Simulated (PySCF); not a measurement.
# C2H4F2 (SMILES CC(F)F): B2PLYP/6-311+G(d,p)

Aim: the vertical ionisation energy of C2H4F2 at B2PLYP/6-311+G**, from 2 runs. Input form: a Python script.

The calculation is run with PySCF 2.14.0.

2 further runs of the same task are left out: 2 set aside as unsound or not needed.

### Step 1. Starting point

C2H4F2 has 8 atoms, charge 0, and is taken as a singlet. SMILES: `CC(F)F`. The coordinates come from a PBE0-D4/def2-TZVP relaxation.

Bond lengths: C1–C2 1.497 Å, C2–F3 1.361 Å, C2–F4 1.361 Å, C1–H5 1.091 Å, C1–H6 1.091 Å, C1–H7 1.090 Å, C2–H8 1.095 Å. Some angles: C1–C2–F3 110.3°, C1–C2–F4 110.3°, F3–C2–F4 107.0°, C1–C2–H8 114.0°, F3–C2–H8 107.5°, F4–C2–H8 107.5°, C2–C1–H5 109.4°, C2–C1–H6 109.9°, C2–C1–H7 109.9°, H5–C1–H6 109.3°.

### Step 2. The energy at B2PLYP/6-311+G(d,p)

run.py

```python
from pyscf import gto, dft, mp

system = gto.M(
    atom='''
C      0.006236     1.469451     0.044031
C     -0.098266    -1.357201    -0.015496
F      1.748942    -2.349685     1.472286
F      0.317852    -2.214948    -2.403543
H      1.854577     2.101186    -0.614917
H     -0.297065     2.140682     1.968717
H     -1.456979     2.249908    -1.179189
H     -1.901253    -2.147485     0.622665
''',
    basis='6-311+g**',
    verbose=3,
    charge=0,
    unit='bohr',
    max_memory=1860,
)

ks = dft.RKS(system)
ks.xc = '0.53*HF + 0.47*B88, 0.73*LYP'
ks.grids.level = 5
ks.conv_tol = 1e-10
ks.kernel()
if not ks.converged:
    ks = ks.newton().run(ks.mo_coeff, ks.mo_occ)

pt = mp.MP2(ks, frozen=4).run()
e_tot = ks.e_tot + 0.27 * pt.e_corr
print('PT2 part  %.8f' % (0.27 * pt.e_corr))
print('E(%s) = %.9f' % ('B2PLYP', e_tot))
```

Run with:

```bash
OMP_NUM_THREADS=1 python run.py
```

Log:

```text
converged SCF energy = -277.94541631915
E(RMP2) = -278.80160809186  E_corr = -0.856191772710085
E(SCS-RMP2) = -278.781581668695  E_corr = -0.836165349544685
PT2 part  -0.23117178
E(B2PLYP) = -278.176588098
```

It took 26 s on 1 thread of Arm Neoverse V1, shared host; peak memory 0.59 GiB.

### Step 3. The doublet cation at the same level

job.py

```python
from pyscf import gto, dft, mp

mol = gto.Mole()
mol.atom = '''
C      0.003300     0.777600     0.023300
C     -0.052000    -0.718200    -0.008200
F      0.925500    -1.243400     0.779100
F      0.168200    -1.172100    -1.271900
H      0.981400     1.111900    -0.325400
H     -0.157200     1.132800     1.041800
H     -0.771000     1.190600    -0.624000
H     -1.006100    -1.136400     0.329500
'''
mol.max_memory = 1860
mol.verbose = 4
mol.basis = '6-311+g**'
mol.spin = 1
mol.charge = 1
mol.build()

mf = dft.UKS(mol)
mf.xc = '0.53*HF + 0.47*B88, 0.73*LYP'
mf.conv_tol = 1e-10
mf.grids.level = 5
mf.kernel()
if not mf.converged:
    mf = mf.newton().run(mf.mo_coeff, mf.mo_occ)

pt = mp.MP2(mf, frozen=4).run()
etot = mf.e_tot + 0.27 * pt.e_corr
print('PT2 part  %.8f' % (0.27 * pt.e_corr))
print(f'total energy: {etot:.8f} hartree')
```

Run with:

```bash
OMP_NUM_THREADS=1 python job.py
```

Log:

```text
PySCF version 2.14.0

[INPUT] num. atoms = 8
[INPUT] num. electrons = 33
[INPUT] charge = 1
[INPUT] spin (= nelec alpha-beta = 2S) = 1
[INPUT] symmetry False subgroup None
[INPUT] Mole.unit = angstrom
[INPUT] Symbol           X                Y                Z      unit          X                Y                Z       unit  Magmom
[INPUT]  1 C      0.003300000000   0.777600000000   0.023300000000 AA    0.006236096211   1.469451034462   0.044030618702 Bohr   0.0
[INPUT]  2 C     -0.052000000000  -0.718200000000  -0.008200000000 AA   -0.098265758477  -1.357201302663  -0.015495754221 Bohr   0.0
[INPUT]  3 F      0.925500000000  -1.243400000000   0.779100000000 AA    1.748941528285  -2.349685463284   1.472285623649 Bohr   0.0
[INPUT]  4 F      0.168200000000  -1.172100000000  -1.271900000000 AA    0.317851934152  -2.214947990603  -2.403542657834 Bohr   0.0
[INPUT]  5 H      0.981400000000   1.111900000000  -0.325400000000 AA    1.854577218648   2.101186477904  -0.614916880933 Bohr   0.0
[INPUT]  6 H     -0.157200000000   1.132800000000   1.041800000000 AA   -0.297064946782   2.140681753907   1.968716676572 Bohr   0.0
[INPUT]  7 H     -0.771000000000   1.190600000000  -0.624000000000 AA   -1.456978842040   2.249907923907  -1.179189101729 Bohr   0.0
[INPUT]  8 H     -1.006100000000  -1.136400000000   0.329500000000 AA   -1.901253453925  -2.147484767956   0.622664758044 Bohr   0.0

nuclear repulsion = 132.71058198312
number of shells = 56
number of NR pGTOs = 172
number of NR cGTOs = 112
basis = 6-311+g**
ecp = {}

******** <class 'pyscf.dft.uks.UKS'> ********
method = UKS
initial guess = minao
damping factor = 0
level_shift factor = 0
DIIS = <class 'pyscf.scf.diis.CDIIS'>
diis_start_cycle = 1
diis_space = 8
diis_damp = 0
SCF conv_tol = 1e-10
SCF conv_tol_grad = None
SCF max_cycles = 50
direct_scf = True
direct_scf_tol = 1e-13
number electrons alpha = 17  beta = 16
XC library pyscf.dft.libxc version 7.0.0
    S. Lehtola, C. Steigemann, M. J.T. Oliveira, and M. A.L. Marques.,  SoftwareX 7, 1–5 (2018)
XC functionals = 0.53*HF + 0.47*B88, 0.73*LYP
    A. D. Becke.,  Phys. Rev. A 38, 3098 (1988)
    C. Lee, W. Yang, and R. G. Parr.,  Phys. Rev. B 37, 785 (1988)
    B. Miehlich, A. Savin, H. Stoll, and H. Preuss.,  Chem. Phys. Lett. 157, 200 (1989)
radial grids:
    Treutler-Ahlrichs [JCP 102, 346 (1995); DOI:10.1063/1.469408] (M4) radial grids

becke partition: Becke, JCP 88, 2547 (1988); DOI:10.1063/1.454033
pruning grids: <function nwchem_prune>
grids dens level: 5
symmetrized grids: False
atomic radii adjust function: <function treutler_atomic_radii_adjust>
small_rho_cutoff = 0
Set gradient conv threshold to 1e-05
tot grids = 267872
init E= -278.302315320585
[... the frontier-level lines of each cycle are left out ...]


cycle= 1 E= -277.319381908976  delta_E= 0.983  |g|= 0.591  |ddm|= 1.42
cycle= 2 E= -277.270430215074  delta_E= 0.049  |g|= 0.794  |ddm|= 0.789
cycle= 3 E= -277.476683921279  delta_E= -0.206  |g|= 0.0781  |ddm|= 0.39
cycle= 4 E= -277.478801768585  delta_E= -0.00212  |g|= 0.0276  |ddm|= 0.0571
cycle= 5 E= -277.479216337691  delta_E= -0.000415  |g|= 0.00647  |ddm|= 0.0229
cycle= 6 E= -277.479334236131  delta_E= -0.000118  |g|= 0.0046  |ddm|= 0.0126
cycle= 7 E= -277.479400413104  delta_E= -6.62e-05  |g|= 0.00299  |ddm|= 0.00998
cycle= 8 E= -277.479444635446  delta_E= -4.42e-05  |g|= 0.00165  |ddm|= 0.0103
cycle= 9 E= -277.479463815301  delta_E= -1.92e-05  |g|= 0.00118  |ddm|= 0.0088
cycle= 10 E= -277.479466651017  delta_E= -2.84e-06  |g|= 0.000619  |ddm|= 0.00252
cycle= 11 E= -277.479467936243  delta_E= -1.29e-06  |g|= 0.000347  |ddm|= 0.00179
cycle= 12 E= -277.479468494318  delta_E= -5.58e-07  |g|= 0.000235  |ddm|= 0.00174
cycle= 13 E= -277.47946863735  delta_E= -1.43e-07  |g|= 7.41e-05  |ddm|= 0.000705
cycle= 14 E= -277.479468663964  delta_E= -2.66e-08  |g|= 3.3e-05  |ddm|= 0.000325
cycle= 15 E= -277.479468669108  delta_E= -5.14e-09  |g|= 1.59e-05  |ddm|= 0.00014
cycle= 16 E= -277.479468670117  delta_E= -1.01e-09  |g|= 6.83e-06  |ddm|= 5.06e-05
cycle= 17 E= -277.479468670286  delta_E= -1.69e-10  |g|= 3.72e-06  |ddm|= 2.28e-05
cycle= 18 E= -277.479468670336  delta_E= -5.07e-11  |g|= 1.73e-06  |ddm|= 1.14e-05
Extra cycle  E= -277.479468670341  delta_E= -4.32e-12  |g|= 1.81e-06  |ddm|= 2.66e-06
converged SCF energy = -277.479468670341  <S^2> = 0.75739189  2S+1 = 2.0073783

******** <class 'pyscf.mp.ump2.UMP2'> ********
nocc = (np.int64(13), np.int64(12)), nmo = (108, 108)
frozen orbitals 4
E(UMP2) = -278.363810643679  E_corr = -0.884341973338442
E(SCS-UMP2) = -278.334634136203  E_corr = -0.855165465861972
E_corr(same-spin) = -0.237744117858644
E_corr(oppo-spin) = -0.646597855479798
PT2 part  -0.23877233
total energy: -277.71824100 hartree
```

Wall time 71 s (1 thread of Arm Neoverse V1, shared host); peak memory 0.61 GiB.

### Step 4. Results

At B2PLYP/6-311+G**, 4 core orbitals frozen:

| quantity | value |
| --- | --- |
| singlet C2H4F2: total energy | -278.17659 Eh |
| singlet C2H4F2: dipole moment (SCF part) | 2.54 D |
| singlet C2H4F2: HOMO energy (SCF part's orbitals) | -11.49 eV |
| singlet C2H4F2: LUMO energy (SCF part's orbitals) | 0.89 eV |
| singlet C2H4F2: HOMO–LUMO gap (SCF part's orbitals) | 12.38 eV |
| doublet cation: total energy | -277.71824 Eh |
| doublet cation: HOMO energy (SCF part's orbitals) (highest over α and β) | -19.85 eV |
| doublet cation: LUMO energy (SCF part's orbitals) (lowest over α and β) | -13.89 eV |
| doublet cation: ⟨S²⟩ | 0.757 |
| vertical ionisation energy (to the doublet cation) | 12.472 eV |

**Reading.** Removing an electron at fixed nuclei costs 12.47 eV (288 kcal/mol). −ε(HOMO) before ionisation, 11.49 eV, is 0.99 eV below this ionisation energy. Mulliken charges (singlet C2H4F2) run from -0.37 on C1 to +0.16 on H5; in a basis this large or diffuse they mean little. Mulliken charges (doublet cation) run from -0.33 on C1 to +0.36 on H8; in a basis this large or diffuse they mean little.
